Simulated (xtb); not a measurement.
xtb input (GFN2-xTB):

```bash
xtb mol.xyz --gfn 2 --sp --chrg 1 --uhf 0
```
mol.xyz:
```
11

C      1.20020217    -0.64852839    -0.06147178
C      1.12101811     0.73030303     0.06237514
N     -0.10174689     1.27932074     0.11498717
C     -1.22243236     0.54483512     0.05223609
C     -1.08267534    -0.82920237    -0.07134876
N      0.11220183    -1.41077656    -0.12680260
H      2.16444883    -1.13843558    -0.10806792
H      1.97500638     1.38923023     0.11909019
H     -0.18200212     2.28841470     0.20568597
H     -2.16989312     1.06119007     0.10115707
H     -1.95742007    -1.46465303    -0.12590139
```

Output:

```
           -------------------------------------------------
          |                Calculation Setup                |
           -------------------------------------------------

           -------------------------------------------------
          |                 G F N 2 - x T B                 |
           -------------------------------------------------

        Reference                      10.1021/acs.jctc.8b01176
      * Hamiltonian:
        H0-scaling (s, p, d)           1.850000    2.230000    2.230000
        zeta-weighting                 0.500000
      * Dispersion:
        s8                             2.700000
        a1                             0.520000
        a2                             5.000000
        s9                             5.000000
      * Repulsion:
        kExp                           1.500000    1.000000
        rExp                           1.000000
      * Coulomb:
        alpha                          2.000000
        third order                    shell-resolved
        anisotropic                    true
        a3                             3.000000
        a5                             4.000000
        cn-shift                       1.200000
        cn-exp                         4.000000
        max-rad                        5.000000

          ...................................................
          :                      SETUP                      :
          :.................................................:
          :  # basis functions                  29          :
          :  # atomic orbitals                  29          :
          :  # shells                           17          :
          :  # electrons                        30          :
          :  max. iterations                   250          :
          :  Hamiltonian                  GFN2-xTB          :
          :  restarted?                      false          :
          :  GBSA solvation                  false          :
          :  PC potential                    false          :
          :  electronic temp.          300.0000000     K    :
          :  accuracy                    1.0000000          :
          :  -> integral cutoff          0.2500000E+02      :
          :  -> integral neglect         0.1000000E-07      :
          :  -> SCF convergence          0.1000000E-05 Eh   :
          :  -> wf. convergence          0.1000000E-03 e    :
          :  Broyden damping             0.4000000          :
          :  net charge                          1          :
          :  unpaired electrons                  0          :
          ...................................................

 iter      E             dE          RMSdq      gap      omega  full diag
   1    -16.6326568 -0.166327E+02  0.582E+00    3.05       0.0  T
   2    -16.7422158 -0.109559E+00  0.380E+00    1.90       1.0  T
   3    -16.7522821 -0.100663E-01  0.215E+00    2.03       1.0  T
   4    -16.7501232  0.215893E-02  0.741E-01    1.66       1.0  T
   5    -16.7541392 -0.401603E-02  0.123E-01    1.74       1.0  T
   6    -16.7541674 -0.282201E-04  0.426E-02    1.73       1.0  T
   7    -16.7541717 -0.426889E-05  0.163E-02    1.74       1.9  T
   8    -16.7541726 -0.945836E-06  0.584E-03    1.74       5.2  T
   9    -16.7541728 -0.162609E-06  0.243E-03    1.74      12.4  T
  10    -16.7541728 -0.266371E-07  0.344E-04    1.74      87.6  T
  11    -16.7541728 -0.387843E-09  0.982E-05    1.74     307.0  T

   *** convergence criteria satisfied after 11 iterations ***

         #    Occupation            Energy/Eh            Energy/eV
      -------------------------------------------------------------
         1        2.0000           -0.9309850             -25.3334
       ...           ...                  ...                  ...
         9        2.0000           -0.7308038             -19.8862
        10        2.0000           -0.7192933             -19.5730
        11        2.0000           -0.7158064             -19.4781
        12        2.0000           -0.7052603             -19.1911
        13        2.0000           -0.6671367             -18.1537
        14        2.0000           -0.6605720             -17.9751
        15        2.0000           -0.5843671             -15.9014 (HOMO)
        16                         -0.5204521             -14.1622 (LUMO)
        17                         -0.4752476             -12.9321
        18                         -0.3602749              -9.8036
        19                         -0.1949927              -5.3060
        20                         -0.1146310              -3.1193
       ...                                ...                  ...
        29                          0.3535742               9.6212
      -------------------------------------------------------------
                  HL-Gap            0.0639149 Eh            1.7392 eV
             Fermi-level           -0.5524096 Eh          -15.0318 eV

 SCC (total)                   0 d,  0 h,  0 min,  0.005 sec
 SCC setup                      ...        0 min,  0.000 sec (  1.211%)
 Dispersion                     ...        0 min,  0.000 sec (  0.864%)
 classical contributions        ...        0 min,  0.000 sec (  0.227%)
 integral evaluation            ...        0 min,  0.001 sec ( 15.786%)
 iterations                     ...        0 min,  0.002 sec ( 53.517%)
 molecular gradient             ...        0 min,  0.001 sec ( 26.605%)
 printout                       ...        0 min,  0.000 sec (  1.616%)

         :::::::::::::::::::::::::::::::::::::::::::::::::::::
         ::                     SUMMARY                     ::
         :::::::::::::::::::::::::::::::::::::::::::::::::::::
         :: total energy             -16.490806866306 Eh    ::
         :: gradient norm              0.025606040876 Eh/a0 ::
         :: HOMO-LUMO gap              1.739213563357 eV    ::
         ::.................................................::
         :: SCC energy               -16.754168676905 Eh    ::
         :: -> isotropic ES            0.110800422602 Eh    ::
         :: -> anisotropic ES         -0.011746976814 Eh    ::
         :: -> anisotropic XC          0.022168859085 Eh    ::
         :: -> dispersion             -0.006060371519 Eh    ::
         :: repulsion energy           0.263361810598 Eh    ::
         :: add. restraining           0.000000000000 Eh    ::
         :: total charge               1.000000000000 e     ::
         :::::::::::::::::::::::::::::::::::::::::::::::::::::

           -------------------------------------------------
          |                Property Printout                |
           -------------------------------------------------

    * Orbital Energies and Occupations

         #    Occupation            Energy/Eh            Energy/eV
      -------------------------------------------------------------
         1        2.0000           -0.9309850             -25.3334
       ...           ...                  ...                  ...
         3        2.0000           -0.8819768             -23.9998
         4        2.0000           -0.8368433             -22.7717
         5        2.0000           -0.8344259             -22.7059
         6        2.0000           -0.8003746             -21.7793
         7        2.0000           -0.7823412             -21.2886
         8        2.0000           -0.7721536             -21.0114
         9        2.0000           -0.7308038             -19.8862
        10        2.0000           -0.7192933             -19.5730
        11        2.0000           -0.7158064             -19.4781
        12        2.0000           -0.7052603             -19.1911
        13        2.0000           -0.6671367             -18.1537
        14        2.0000           -0.6605720             -17.9751
        15        2.0000           -0.5843671             -15.9014 (HOMO)
        16                         -0.5204521             -14.1622 (LUMO)
        17                         -0.4752476             -12.9321
        18                         -0.3602749              -9.8036
        19                         -0.1949927              -5.3060
        20                         -0.1146310              -3.1193
        21                         -0.0710647              -1.9338
        22                         -0.0680186              -1.8509
        23                         -0.0413075              -1.1240
        24                          0.0276164               0.7515
        25                          0.1526299               4.1533
        26                          0.1565618               4.2603
       ...                                ...                  ...
        29                          0.3535742               9.6212
      -------------------------------------------------------------
                  HL-Gap            0.0639149 Eh            1.7392 eV
             Fermi-level           -0.5524096 Eh          -15.0318 eV

     #   Z          covCN         q      C6AA      α(0)
     1   6 C        2.893     0.079    26.231     8.397
     2   6 C        2.856     0.044    27.015     8.519
     3   7 N        2.712     0.052    20.342     6.699
     4   6 C        2.856     0.044    27.015     8.519
     5   6 C        2.893     0.079    26.231     8.397
     6   7 N        1.838    -0.088    23.700     7.215
     7   1 H        0.925     0.138     1.479     1.902
     8   1 H        0.926     0.135     1.500     1.916
     9   1 H        0.860     0.246     0.899     1.485
    10   1 H        0.926     0.135     1.500     1.916
    11   1 H        0.925     0.138     1.479     1.902

 Mol. C6AA /au·bohr⁶  :       1282.402108
 Mol. C8AA /au·bohr⁸  :      30676.436819
 Mol. α(0) /au        :         56.865333

Wiberg/Mayer (AO) data.
largest (>0.10) Wiberg bond orders for each atom

 ---------------------------------------------------------------------------
     #   Z sym  total        # sym  WBO       # sym  WBO       # sym  WBO
 ---------------------------------------------------------------------------
     1   6 C    3.955 --     6 N    1.451     2 C    1.409     7 H    0.946
                             4 C    0.117
     2   6 C    3.942 --     1 C    1.409     3 N    1.359     8 H    0.951
                             5 C    0.117
     3   7 N    3.743 --     2 C    1.359     4 C    1.359     9 H    0.909
     4   6 C    3.942 --     5 C    1.409     3 N    1.359    10 H    0.951
                             1 C    0.117
     5   6 C    3.955 --     6 N    1.451     4 C    1.409    11 H    0.946
                             2 C    0.117
     6   7 N    3.092 --     5 C    1.451     1 C    1.451
     7   1 H    0.981 --     1 C    0.946
     8   1 H    0.982 --     2 C    0.951
     9   1 H    0.940 --     3 N    0.909
    10   1 H    0.982 --     4 C    0.951
    11   1 H    0.981 --     5 C    0.946
 ---------------------------------------------------------------------------

Topologies differ in total number of bonds
Writing topology from bond orders to xtbtopo.mol

molecular dipole:
                 x           y           z       tot (Debye)
 q only:       -0.100       1.253       0.113
   full:       -0.147       1.849       0.166       4.733
molecular quadrupole (traceless):
                xx          xy          yy          xz          yz          zz
 q only:        5.545       0.191       3.090      -0.022       1.059      -8.635
  q+dip:        6.991       0.282       3.376      -0.023       1.241     -10.366
   full:        5.882       0.334       1.646      -0.007       0.828      -7.528

           -------------------------------------------------
          | TOTAL ENERGY              -16.490806866306 Eh   |
          | GRADIENT NORM               0.025606040876 Eh/α |
          | HOMO-LUMO GAP               1.739213563357 eV   |
Note: The following floating-point exceptions are signalling: IEEE_UNDERFLOW_FLAG IEEE_DENORMAL
normal termination of xtb
           -------------------------------------------------

------------------------------------------------------------------------
------------------------------------------------------------------------
 total:
 SCF:
```
